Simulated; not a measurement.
**SiNHO (triplet): PBE, BLYP, r2SCAN, B97M-V, PBE0, B3LYP over vertical spin and charge gaps, def2-QZVPP**

Aim: run SiNHO (triplet) with these functionals over vertical spin and charge gaps, and hold them against the top wave-function level at the same points.

Computed with an electronic-structure code, Gaussian basis. Level: def2-QZVPP, all electrons in the functionals.

Plan: PBE, BLYP, r2SCAN, B97M-V, PBE0, B3LYP, at charge 0, triplet; charge 0, singlet; charge 0, quintet; charge 1, doublet; charge 1, quartet.

2 further runs of the same task are left out: 2 set aside as unsound or not needed.

### 1 What is computed

The geometry is a PBE0/def2-TZVP stationary point (not a proven minimum).

4 atoms, charge 0, spin multiplicity 3.

Atoms are counted from 1 here; the program's logs count them from 0.

Bond lengths: O1–N2 1.191 Å, N2–Si3 1.782 Å, Si3–H4 1.519 Å. Angles: O1–N2–Si3 136.4°, N2–Si3–H4 90.8°.

No dispersion term is added; B97M-V holds VV10 nonlocal correlation. B3LYP takes the VWN-RPA correlation.

The geometry shown and the zero of energy belong to the point charge 0, triplet. The yardstick, UCCSD(T), and other wave-function levels (R restricted, U unrestricted, valence and pair active spaces) come from earlier runs.

### 2 PBE, charge 0, triplet

Contents of in.yaml:

```yaml
crystal:
  periodic: [false, false, false]
  atoms:
    - {symbol: O, position_ang: [0.000000, -0.144299, 1.624079]}
    - {symbol: N, position_ang: [0.000000, 0.380867, 0.555568]}
    - {symbol: Si, position_ang: [0.000000, -0.153981, -1.144069]}
    - {symbol: H, position_ang: [0.000000, 1.288393, -1.621334]}
basis:
  gaussian: {orbitals: "def2-QZVPP.json"}
magnetization: {spin_polarized: true, initial_magnetization: 2}
hamiltonian: {xc: {name: PBE}}
output: {orbitals: {seedname: orbitals}}
```

On the command line:

```
dft run in.yaml --threads 1 --pin off --events-out ev --progress --plain --max-ram 2393MiB
```

The log of the run, cut to the lines that bear on the results:

```text
Functional definition: PBE
  name "PBE"
  cite "Perdew, Burke & Ernzerhof, Phys. Rev. Lett. 77, 3865 (1996) doi:10.1103/PhysRevLett.77.3865"
  parent pbe
[...]
768 factors; their error is unknown
[...]
mean field -11422.01931743 eV, -419.7514677928 hartree, gradient 4.4e-5 eV, S^2 2.004168; 7 other end points of the search recorded, 0 dependent functions left out
reference -11422.01935517 eV, -419.7514691799 hartree; 16, 14 occupied and 198, 200 virtual orbitals, 768 factors
Total energy: -11422.01935517 eV, -419.7514691799 hartree
```

Run time: 19 s. Hardware: 1 thread of Arm Neoverse V1, shared host; peak memory 0.4 GiB.

From the report: ⟨S²⟩ of the determinant 2.004 (pure triplet: 2.00).

### 3 PBE, charge 0, singlet

in.yaml, as its differences from that of step 2:

```diff
@@ -9,3 +9,3 @@
   gaussian: {orbitals: "def2-QZVPP.json"}
-magnetization: {spin_polarized: true, initial_magnetization: 2}
+magnetization: {spin_polarized: true, initial_magnetization: 0}
 hamiltonian: {xc: {name: PBE}}
```

Launched as before.

The log of the run, cut to the lines that bear on the results:

```text
Functional definition: PBE
  name "PBE"
  cite "Perdew, Burke & Ernzerhof, Phys. Rev. Lett. 77, 3865 (1996) doi:10.1103/PhysRevLett.77.3865"
  parent pbe
[...]
768 factors; their error is unknown
[...]
mean field -11422.17336955 eV, -419.7571291038 hartree, gradient 2.2e-5 eV, S^2 0.511615; 11 other end points of the search recorded, 0 dependent functions left out
reference -11422.17340561 eV, -419.7571304289 hartree; 15, 15 occupied and 199, 199 virtual orbitals, 768 factors
Total energy: -11422.17340561 eV, -419.7571304289 hartree
```

Run time: 34 s. Hardware: 1 thread of Arm Neoverse V1, shared host; peak memory 0.46 GiB.

From the report: ⟨S²⟩ of the determinant 0.512 (pure singlet: 0.00). The determinant is far from a pure spin state, so its energy mixes those of several spin states (harmless only where they are near-degenerate, as at dissociation).

From charge 0, triplet: -0.154 eV.

### 4 PBE, charge 0, quintet

in.yaml, as its differences from that of step 3:

```diff
@@ -9,3 +9,3 @@
   gaussian: {orbitals: "def2-QZVPP.json"}
-magnetization: {spin_polarized: true, initial_magnetization: 0}
+magnetization: {spin_polarized: true, initial_magnetization: 4}
 hamiltonian: {xc: {name: PBE}}
```

Same command.

The log of the run, cut to the lines that bear on the results:

```text
Functional definition: PBE
  name "PBE"
  cite "Perdew, Burke & Ernzerhof, Phys. Rev. Lett. 77, 3865 (1996) doi:10.1103/PhysRevLett.77.3865"
  parent pbe
[...]
768 factors; their error is unknown
[...]
mean field -11419.11853428 eV, -419.6448659782 hartree, gradient 1.9e-5 eV, S^2 6.006089; 3 other end points of the search recorded, 0 dependent functions left out
reference -11419.11857634 eV, -419.6448675238 hartree; 17, 13 occupied and 197, 201 virtual orbitals, 768 factors
Total energy: -11419.11857634 eV, -419.6448675238 hartree
```

It took 12 s on 1 thread of Arm Neoverse V1, shared host; peak memory 0.39 GiB.

From the report: ⟨S²⟩ of the determinant 6.006 (pure quintet: 6.00).

From charge 0, triplet: +2.901 eV.

### 5 PBE, charge 1, doublet

in.yaml, as its differences from that of step 4:

```diff
@@ -9,3 +9,4 @@
   gaussian: {orbitals: "def2-QZVPP.json"}
-magnetization: {spin_polarized: true, initial_magnetization: 4}
+total_charge: 1
+magnetization: {spin_polarized: true, initial_magnetization: 1}
 hamiltonian: {xc: {name: PBE}}
```

Same command.

The log of the run, cut to the lines that bear on the results:

```text
Functional definition: PBE
  name "PBE"
  cite "Perdew, Burke & Ernzerhof, Phys. Rev. Lett. 77, 3865 (1996) doi:10.1103/PhysRevLett.77.3865"
  parent pbe
[...]
768 factors; their error is unknown
[...]
mean field -11413.62785505 eV, -419.4430872382 hartree, gradient 3.3e-5 eV, S^2 0.770833; 5 other end points of the search recorded, 0 dependent functions left out
reference -11413.62789370 eV, -419.4430886588 hartree; 15, 14 occupied and 199, 200 virtual orbitals, 768 factors
Total energy: -11413.62789370 eV, -419.4430886588 hartree
```

Run time: 20 s. Hardware: 1 thread of Arm Neoverse V1, shared host; peak memory 0.39 GiB.

From the report: ⟨S²⟩ of the determinant 0.771 (pure doublet: 0.75).

From charge 0, triplet: +8.391 eV.

### 6 PBE, charge 1, quartet

in.yaml, as its differences from that of step 5:

```diff
@@ -10,3 +10,3 @@
 total_charge: 1
-magnetization: {spin_polarized: true, initial_magnetization: 1}
+magnetization: {spin_polarized: true, initial_magnetization: 3}
 hamiltonian: {xc: {name: PBE}}
```

The command is unchanged.

The log of the run, cut to the lines that bear on the results:

```text
Functional definition: PBE
  name "PBE"
  cite "Perdew, Burke & Ernzerhof, Phys. Rev. Lett. 77, 3865 (1996) doi:10.1103/PhysRevLett.77.3865"
  parent pbe
[...]
768 factors; their error is unknown
[...]
mean field -11412.29509611 eV, -419.3941092504 hartree, gradient 1.7e-5 eV, S^2 3.756067; 0 other end points of the search recorded, 0 dependent functions left out
reference -11412.29513692 eV, -419.3941107504 hartree; 16, 13 occupied and 198, 201 virtual orbitals, 768 factors
Total energy: -11412.29513692 eV, -419.3941107504 hartree
```

It took 6 s on 1 thread of Arm Neoverse V1, shared host.

From the report: ⟨S²⟩ of the determinant 3.756 (pure quartet: 3.75).

From charge 0, triplet: +9.724 eV.

### 7 BLYP, charge 0, triplet

in.yaml, as its differences from that of step 6:

```diff
@@ -9,5 +9,3 @@
   gaussian: {orbitals: "def2-QZVPP.json"}
-total_charge: 1
-magnetization: {spin_polarized: true, initial_magnetization: 3}
-hamiltonian: {xc: {name: PBE}}
-output: {orbitals: {seedname: orbitals}}
+magnetization: {spin_polarized: true, initial_magnetization: 2}
+hamiltonian: {xc: {name: BLYP}}
```

Launched as before.

The log of the run, cut to the lines that bear on the results:

```text
Functional definition: BLYP
  name "BLYP"
  cite "Becke, Phys. Rev. A 38, 3098 (1988) doi:10.1103/PhysRevA.38.3098"
  cite "Lee, Yang & Parr, Phys. Rev. B 37, 785 (1988) doi:10.1103/PhysRevB.37.785"
[...]
768 factors; their error is unknown
[...]
mean field -11429.46872964 eV, -420.0252286420 hartree, gradient 4.7e-5 eV, S^2 2.004061; 7 other end points of the search recorded, 0 dependent functions left out
reference -11429.46901584 eV, -420.0252391598 hartree; 16, 14 occupied and 198, 200 virtual orbitals, 768 factors
Total energy: -11429.46901584 eV, -420.0252391598 hartree
```

Wall time 18 s (1 thread of Arm Neoverse V1, shared host); peak memory 0.39 GiB.

From the report: ⟨S²⟩ of the determinant 2.004 (pure triplet: 2.00).

### 8 BLYP, charge 0, singlet

in.yaml, as its differences from that of step 7:

```diff
@@ -9,3 +9,3 @@
   gaussian: {orbitals: "def2-QZVPP.json"}
-magnetization: {spin_polarized: true, initial_magnetization: 2}
+magnetization: {spin_polarized: true, initial_magnetization: 0}
 hamiltonian: {xc: {name: BLYP}}
```

The command is unchanged.

The log of the run, cut to the lines that bear on the results:

```text
Functional definition: BLYP
  name "BLYP"
  cite "Becke, Phys. Rev. A 38, 3098 (1988) doi:10.1103/PhysRevA.38.3098"
  cite "Lee, Yang & Parr, Phys. Rev. B 37, 785 (1988) doi:10.1103/PhysRevB.37.785"
[...]
768 factors; their error is unknown
[...]
mean field -11429.60660832 eV, -420.0302955901 hartree, gradient 1.2e-5 eV, S^2 0.520877; 12 other end points of the search recorded, 0 dependent functions left out
reference -11429.60689237 eV, -420.0303060288 hartree; 15, 15 occupied and 199, 199 virtual orbitals, 768 factors
Total energy: -11429.60689237 eV, -420.0303060288 hartree
```

It took 47 s on 1 thread of Arm Neoverse V1, shared host; peak memory 0.51 GiB.

From the report: ⟨S²⟩ of the determinant 0.521 (pure singlet: 0.00). The determinant is far from a pure spin state, so its energy mixes those of several spin states (harmless only where they are near-degenerate, as at dissociation).

From charge 0, triplet: -0.138 eV.

### 9 BLYP, charge 0, quintet

in.yaml, as its differences from that of step 8:

```diff
@@ -9,3 +9,3 @@
   gaussian: {orbitals: "def2-QZVPP.json"}
-magnetization: {spin_polarized: true, initial_magnetization: 0}
+magnetization: {spin_polarized: true, initial_magnetization: 4}
 hamiltonian: {xc: {name: BLYP}}
```

Launched as before.

The log of the run, cut to the lines that bear on the results:

```text
Functional definition: BLYP
  name "BLYP"
  cite "Becke, Phys. Rev. A 38, 3098 (1988) doi:10.1103/PhysRevA.38.3098"
  cite "Lee, Yang & Parr, Phys. Rev. B 37, 785 (1988) doi:10.1103/PhysRevB.37.785"
[...]
768 factors; their error is unknown
[...]
mean field -11426.37816862 eV, -419.9116526193 hartree, gradient 1.7e-5 eV, S^2 6.006795; 0 other end points of the search recorded, 0 dependent functions left out
reference -11426.37846187 eV, -419.9116633960 hartree; 17, 13 occupied and 197, 201 virtual orbitals, 768 factors
Total energy: -11426.37846187 eV, -419.9116633960 hartree
```

Wall time 5.5 s (1 thread of Arm Neoverse V1, shared host).

From the report: ⟨S²⟩ of the determinant 6.007 (pure quintet: 6.00).

From charge 0, triplet: +3.091 eV.

### 10 BLYP, charge 1, doublet

in.yaml, as its differences from that of step 9:

```diff
@@ -9,3 +9,4 @@
   gaussian: {orbitals: "def2-QZVPP.json"}
-magnetization: {spin_polarized: true, initial_magnetization: 4}
+total_charge: 1
+magnetization: {spin_polarized: true, initial_magnetization: 1}
 hamiltonian: {xc: {name: BLYP}}
```

Launched as before.

The log of the run, cut to the lines that bear on the results:

```text
Functional definition: BLYP
  name "BLYP"
  cite "Becke, Phys. Rev. A 38, 3098 (1988) doi:10.1103/PhysRevA.38.3098"
  cite "Lee, Yang & Parr, Phys. Rev. B 37, 785 (1988) doi:10.1103/PhysRevB.37.785"
[...]
768 factors; their error is unknown
[...]
mean field -11421.18254389 eV, -419.7207169324 hartree, gradient 3.8e-5 eV, S^2 0.769518; 5 other end points of the search recorded, 0 dependent functions left out
reference -11421.18282720 eV, -419.7207273437 hartree; 15, 14 occupied and 199, 200 virtual orbitals, 768 factors
Total energy: -11421.18282720 eV, -419.7207273437 hartree
```

It took 22 s on 1 thread of Arm Neoverse V1, shared host; peak memory 0.44 GiB.

From the report: ⟨S²⟩ of the determinant 0.770 (pure doublet: 0.75).

From charge 0, triplet: +8.286 eV.

### 11 BLYP, charge 1, quartet

in.yaml, as its differences from that of step 10:

```diff
@@ -10,3 +10,3 @@
 total_charge: 1
-magnetization: {spin_polarized: true, initial_magnetization: 1}
+magnetization: {spin_polarized: true, initial_magnetization: 3}
 hamiltonian: {xc: {name: BLYP}}
```

Same command.

The log of the run, cut to the lines that bear on the results:

```text
Functional definition: BLYP
  name "BLYP"
  cite "Becke, Phys. Rev. A 38, 3098 (1988) doi:10.1103/PhysRevA.38.3098"
  cite "Lee, Yang & Parr, Phys. Rev. B 37, 785 (1988) doi:10.1103/PhysRevB.37.785"
[...]
768 factors; their error is unknown
[...]
mean field -11419.75957594 eV, -419.6684238248 hartree, gradient 2.7e-5 eV, S^2 3.756341; 0 other end points of the search recorded, 0 dependent functions left out
reference -11419.75985792 eV, -419.6684341875 hartree; 16, 13 occupied and 198, 201 virtual orbitals, 768 factors
Total energy: -11419.75985792 eV, -419.6684341875 hartree
```

Wall time 6.5 s (1 thread of Arm Neoverse V1, shared host).

From the report: ⟨S²⟩ of the determinant 3.756 (pure quartet: 3.75).

From charge 0, triplet: +9.709 eV.

### 12 r2SCAN, charge 0, triplet

in.yaml, as its differences from that of step 11:

```diff
@@ -9,4 +9,3 @@
   gaussian: {orbitals: "def2-QZVPP.json"}
-total_charge: 1
-magnetization: {spin_polarized: true, initial_magnetization: 3}
-hamiltonian: {xc: {name: BLYP}}
+magnetization: {spin_polarized: true, initial_magnetization: 2}
+hamiltonian: {xc: {name: r2SCAN}}
```

Same command.

The log of the run, cut to the lines that bear on the results:

```text
Functional definition: r2SCAN
  name "r2SCAN"
  cite "Furness, Kaplan, Ning, Perdew & Sun, J. Phys. Chem. Lett. 11, 8208 (2020) doi:10.1021/acs.jpclett.0c02405"
  cite "Furness, Kaplan, Ning, Perdew & Sun, J. Phys. Chem. Lett. 11, 9248 (2020) doi:10.1021/acs.jpclett.0c03077"
  parent r2scan
[...]
768 factors; their error is unknown
[...]
mean field -11427.00809781 eV, -419.9348020901 hartree, gradient 4.4e-5 eV, S^2 2.010622; 1 other end points of the search recorded, 0 dependent functions left out
reference -11427.00811269 eV, -419.9348026370 hartree; 16, 14 occupied and 198, 200 virtual orbitals, 768 factors
Total energy: -11427.00811269 eV, -419.9348026370 hartree
```

It took 15 s on 1 thread of Arm Neoverse V1, shared host; peak memory 0.28 GiB.

From the report: ⟨S²⟩ of the determinant 2.011 (pure triplet: 2.00).

### 13 r2SCAN, charge 0, singlet

in.yaml, as its differences from that of step 12:

```diff
@@ -9,3 +9,3 @@
   gaussian: {orbitals: "def2-QZVPP.json"}
-magnetization: {spin_polarized: true, initial_magnetization: 2}
+magnetization: {spin_polarized: true, initial_magnetization: 0}
 hamiltonian: {xc: {name: r2SCAN}}
```

The command is unchanged.

The log of the run, cut to the lines that bear on the results:

```text
Functional definition: r2SCAN
  name "r2SCAN"
  cite "Furness, Kaplan, Ning, Perdew & Sun, J. Phys. Chem. Lett. 11, 8208 (2020) doi:10.1021/acs.jpclett.0c02405"
  cite "Furness, Kaplan, Ning, Perdew & Sun, J. Phys. Chem. Lett. 11, 9248 (2020) doi:10.1021/acs.jpclett.0c03077"
  parent r2scan
[...]
768 factors; their error is unknown
[...]
mean field -11427.03163561 eV, -419.9356670883 hartree, gradient 2.2e-5 eV, S^2 0.749721; 11 other end points of the search recorded, 0 dependent functions left out
reference -11427.03165088 eV, -419.9356676497 hartree; 15, 15 occupied and 199, 199 virtual orbitals, 768 factors
Total energy: -11427.03165088 eV, -419.9356676497 hartree
```

It took 74 s on 1 thread of Arm Neoverse V1, shared host; peak memory 0.57 GiB.

From the report: ⟨S²⟩ of the determinant 0.750 (pure singlet: 0.00). The determinant is far from a pure spin state, so its energy mixes those of several spin states (harmless only where they are near-degenerate, as at dissociation).

From charge 0, triplet: -0.024 eV.

### 14 r2SCAN, charge 0, quintet

in.yaml, as its differences from that of step 13:

```diff
@@ -9,3 +9,3 @@
   gaussian: {orbitals: "def2-QZVPP.json"}
-magnetization: {spin_polarized: true, initial_magnetization: 0}
+magnetization: {spin_polarized: true, initial_magnetization: 4}
 hamiltonian: {xc: {name: r2SCAN}}
```

Launched as before.

The log of the run, cut to the lines that bear on the results:

```text
Functional definition: r2SCAN
  name "r2SCAN"
  cite "Furness, Kaplan, Ning, Perdew & Sun, J. Phys. Chem. Lett. 11, 8208 (2020) doi:10.1021/acs.jpclett.0c02405"
  cite "Furness, Kaplan, Ning, Perdew & Sun, J. Phys. Chem. Lett. 11, 9248 (2020) doi:10.1021/acs.jpclett.0c03077"
  parent r2scan
[...]
768 factors; their error is unknown
[...]
mean field -11424.41672427 eV, -419.8395708692 hartree, gradient 6.9e-5 eV, S^2 6.014176; 0 other end points of the search recorded, 0 dependent functions left out
reference -11424.41674045 eV, -419.8395714638 hartree; 17, 13 occupied and 197, 201 virtual orbitals, 768 factors
Total energy: -11424.41674045 eV, -419.8395714638 hartree
```

Wall time 11 s (1 thread of Arm Neoverse V1, shared host); peak memory 0.28 GiB.

From the report: ⟨S²⟩ of the determinant 6.014 (pure quintet: 6.00).

From charge 0, triplet: +2.591 eV.

### 15 r2SCAN, charge 1, doublet

in.yaml, as its differences from that of step 14:

```diff
@@ -9,3 +9,4 @@
   gaussian: {orbitals: "def2-QZVPP.json"}
-magnetization: {spin_polarized: true, initial_magnetization: 4}
+total_charge: 1
+magnetization: {spin_polarized: true, initial_magnetization: 1}
 hamiltonian: {xc: {name: r2SCAN}}
```

Launched as before.

The log of the run, cut to the lines that bear on the results:

```text
Functional definition: r2SCAN
  name "r2SCAN"
  cite "Furness, Kaplan, Ning, Perdew & Sun, J. Phys. Chem. Lett. 11, 8208 (2020) doi:10.1021/acs.jpclett.0c02405"
  cite "Furness, Kaplan, Ning, Perdew & Sun, J. Phys. Chem. Lett. 11, 9248 (2020) doi:10.1021/acs.jpclett.0c03077"
  parent r2scan
[...]
768 factors; their error is unknown
[...]
mean field -11418.41429197 eV, -419.6189855508 hartree, gradient 3.3e-5 eV, S^2 0.893105; 6 other end points of the search recorded, 0 dependent functions left out
reference -11418.41430568 eV, -419.6189860547 hartree; 15, 14 occupied and 199, 200 virtual orbitals, 768 factors
Total energy: -11418.41430568 eV, -419.6189860547 hartree
```

It took 41 s on 1 thread of Arm Neoverse V1, shared host; peak memory 0.45 GiB.

From the report: ⟨S²⟩ of the determinant 0.893 (pure doublet: 0.75).

From charge 0, triplet: +8.594 eV.

### 16 r2SCAN, charge 1, quartet

in.yaml, as its differences from that of step 15:

```diff
@@ -10,3 +10,3 @@
 total_charge: 1
-magnetization: {spin_polarized: true, initial_magnetization: 1}
+magnetization: {spin_polarized: true, initial_magnetization: 3}
 hamiltonian: {xc: {name: r2SCAN}}
```

The command is unchanged.

The log of the run, cut to the lines that bear on the results:

```text
Functional definition: r2SCAN
  name "r2SCAN"
  cite "Furness, Kaplan, Ning, Perdew & Sun, J. Phys. Chem. Lett. 11, 8208 (2020) doi:10.1021/acs.jpclett.0c02405"
  cite "Furness, Kaplan, Ning, Perdew & Sun, J. Phys. Chem. Lett. 11, 9248 (2020) doi:10.1021/acs.jpclett.0c03077"
  parent r2scan
[...]
768 factors; their error is unknown
[...]
mean field -11417.36183427 eV, -419.5803084437 hartree, gradient 7.4e-5 eV, S^2 3.764642; 0 other end points of the search recorded, 0 dependent functions left out
reference -11417.36184839 eV, -419.5803089627 hartree; 16, 13 occupied and 198, 201 virtual orbitals, 768 factors
Total energy: -11417.36184839 eV, -419.5803089627 hartree
```

Run time: 12 s. Hardware: 1 thread of Arm Neoverse V1, shared host; peak memory 0.28 GiB.

From the report: ⟨S²⟩ of the determinant 3.765 (pure quartet: 3.75).

From charge 0, triplet: +9.646 eV.

### 17 B97M-V, charge 0, triplet

in.yaml, as its differences from that of step 16:

```diff
@@ -9,4 +9,3 @@
   gaussian: {orbitals: "def2-QZVPP.json"}
-total_charge: 1
-magnetization: {spin_polarized: true, initial_magnetization: 3}
-hamiltonian: {xc: {name: r2SCAN}}
+magnetization: {spin_polarized: true, initial_magnetization: 2}
+hamiltonian: {xc: {name: B97M-V}}
```

Same command.

The log of the run, cut to the lines that bear on the results:

```text
Functional definition: B97M-V
  name "B97M-V"
  cite "Mardirossian & Head-Gordon, J. Chem. Phys. 142, 074111 (2015) doi:10.1063/1.4907719"
  cite "Becke, J. Chem. Phys. 107, 8554 (1997) doi:10.1063/1.475007"
  cite "Vydrov & Van Voorhis, J. Chem. Phys. 133, 244103 (2010) doi:10.1063/1.3521275"
  # Of w^i u^j: cxij and so on, Table III.
[...]
  gx(w, u) = cx00 + cx01*u + cx02*u^2 + (cx10 + cx11*u)*w
[...]
  gos(w, u) = cos00 + cos01*u + cos03*u^3 + cos10*w + cos32*w^3*u^2
[...]
      + integral(e_c_pw_mod_opposite_spin*gos(b97_w_opposite, b97_u_opposite)) + vv10(b, c)
768 factors; their error is unknown
[...]
mean field -11426.49291804 eV, -419.9158695827 hartree, gradient 5.0e-5 eV, S^2 2.007685; 1 other end points of the search recorded, 0 dependent functions left out
reference -11426.49297350 eV, -419.9158716211 hartree; 16, 14 occupied and 198, 200 virtual orbitals, 768 factors
Total energy: -11426.49297350 eV, -419.9158716211 hartree
```

It took 22 s on 1 thread of Arm Neoverse V1, shared host; peak memory 0.34 GiB.

From the report: ⟨S²⟩ of the determinant 2.008 (pure triplet: 2.00).

### 18 B97M-V, charge 0, singlet

in.yaml, as its differences from that of step 17:

```diff
@@ -9,3 +9,3 @@
   gaussian: {orbitals: "def2-QZVPP.json"}
-magnetization: {spin_polarized: true, initial_magnetization: 2}
+magnetization: {spin_polarized: true, initial_magnetization: 0}
 hamiltonian: {xc: {name: B97M-V}}
```

The command is unchanged.

The log of the run, cut to the lines that bear on the results:

```text
Functional definition: B97M-V
  name "B97M-V"
  cite "Mardirossian & Head-Gordon, J. Chem. Phys. 142, 074111 (2015) doi:10.1063/1.4907719"
  cite "Becke, J. Chem. Phys. 107, 8554 (1997) doi:10.1063/1.475007"
  cite "Vydrov & Van Voorhis, J. Chem. Phys. 133, 244103 (2010) doi:10.1063/1.3521275"
  # Of w^i u^j: cxij and so on, Table III.
[...]
  gx(w, u) = cx00 + cx01*u + cx02*u^2 + (cx10 + cx11*u)*w
[...]
  gos(w, u) = cos00 + cos01*u + cos03*u^3 + cos10*w + cos32*w^3*u^2
[...]
      + integral(e_c_pw_mod_opposite_spin*gos(b97_w_opposite, b97_u_opposite)) + vv10(b, c)
768 factors; their error is unknown
[...]
mean field -11426.46741095 eV, -419.9149322146 hartree, gradient 1.2e-5 eV, S^2 0.650427; 14 other end points of the search recorded, 0 dependent functions left out
reference -11426.46746519 eV, -419.9149342080 hartree; 15, 15 occupied and 199, 199 virtual orbitals, 768 factors
Total energy: -11426.46746519 eV, -419.9149342080 hartree
```

Run time: 1.7 min. Hardware: 1 thread of Arm Neoverse V1, shared host; peak memory 0.58 GiB.

From the report: ⟨S²⟩ of the determinant 0.650 (pure singlet: 0.00). The determinant is far from a pure spin state, so its energy mixes those of several spin states (harmless only where they are near-degenerate, as at dissociation).

From charge 0, triplet: +0.026 eV.

[end of part 1 of 2]
